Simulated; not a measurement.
We consider rutile MnF2, described by dielectric-dependent PBE hybrid (plane waves, PAW).

Settings: plane-wave cutoff 460 eV, 6×6×8 k mesh (along the axes of the cell as run), Fermi–Dirac smearing 0.01 eV, exact-exchange fraction 0.344 as found, spin-polarised with opposed moments, scalar-relativistic PAW data made under PBE.

Cell (measured lattice):

```xyz
6
Lattice="4.8738 0.0000 0.0000 0.0000 4.8738 0.0000 0.0000 0.0000 3.3107" Properties=species:S:1:pos:R:3 pbc="T T T"
Mn     0.0000     0.0000     0.0000
Mn     2.4369     2.4369     1.6553
F      1.4811     1.4811     0.0000
F      3.9180     0.9558     1.6553
F      0.9558     3.9180     1.6553
F      3.3927     3.3927     0.0000
```
Starting moments (μB, in the order of the record's atoms Mn Mn F F F F): 5.0 -5.0 0.0 0.0 0.0 0.0.

Task: Predict the band gap, smallest direct gap on the k points sampled and magnetic moment (largest site, within a sphere).

Result: 
* **band gap**: 6.86 eV (on the SCF k mesh) (indirect)
* **smallest direct gap on the k points sampled**: 6.89 eV
* **magnetic moment (largest site, within a sphere)**: 4.28 μB

Measured, for comparison: band gap 9.9 eV (temperature not stated, not corrected to a static lattice, the source doubts the polymorph; as tabulated in Das and Bazhirov (2019), arXiv:1808.05325). Computed (rounded) less measured: band gap not scored (a reference that its source doubts or gives as a wide range).

Note: cell and atoms aren't relaxed at this level (largest force component 0.04 eV/Å).

Moments are spin moments.

Computed values are for the static lattice.
